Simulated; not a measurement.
With the unnamed program at the r²SCAN+D4 level (PAW), WS$_{2}$ in the hexagonal phase (P6_3/mmc; W on 2d, S on 4f) relaxes to a = 3.172 Å, c = 12.553 Å. W has 6 nearest neighbours from 2.41 Å (trigonal prismatic); S has 3 nearest neighbours from 2.41 Å (trigonal pyramidal). Its formation energy from the elements is -0.93 eV/atom, with no fitted shifts.

It is gapped at this level: 1.18 eV (indirect). The valence maximum lies at Γ and the conduction minimum on the K–Γ line, 48 % of the way from K (6 equivalent valleys). HSE06 on the same cell gives 1.60 eV. Gap from r²SCAN+D4 with spin–orbit coupling: 1.12 eV. The electron mass is 0.51, 0.53, 0.59 mₑ (principal values). The hole mass is 0.64, 0.64, 0.74 mₑ (principal values).

An equation-of-state fit gives a bulk modulus of 36.8 GPa. The relaxed-ion elastic constants in GPa are C11 = 253, C12 = 58.6, C13 = 8.6, C33 = 44.5, C44 = 14.2. The elastic constants imply a Debye temperature near 293 K. Perturbation theory gives ε∞ = 13.2 (xx = yy), 5.31 (zz). Letting the ions move raises it to ε0 = 13.2 (xx = yy), 5.32 (zz). Born charges are W -0.38, S +0.19 e. The phonon dispersion is stable (no imaginary branch). Without the LO–TO term the highest mode at Γ lies at 442 cm⁻¹. Bader charges are W +1.46, S -0.73 e.

Measured, for comparison: gap (eV) 1.35 [bulk 2H; room temperature; as given in Carlos M. O. Bastos, Rafael Besse, Juarez L. F. Da Silva et al., Physical Review Materials (2019), arXiv:1903.08112] against 1.18 (1.12 with spin–orbit coupling); HSE06 1.60; a (Å) 3.153 [room temperature; 300 K; as given in arXiv:1605.07067] against 3.172; c (Å) 12.323 [room temperature; 300 K; as given in arXiv:1605.07067] against 12.553. The calculation is for a static lattice.

The r²SCAN+D4 relaxation kept the symmetry of its start. The run is not spin-polarised. The references are the lowest solids computed at this level, not always the standard phases. Scalar-relativistic: spin–orbit coupling is off unless named, which matters more the heavier the elements.

Potentials: the later of the program's two PAW sets.
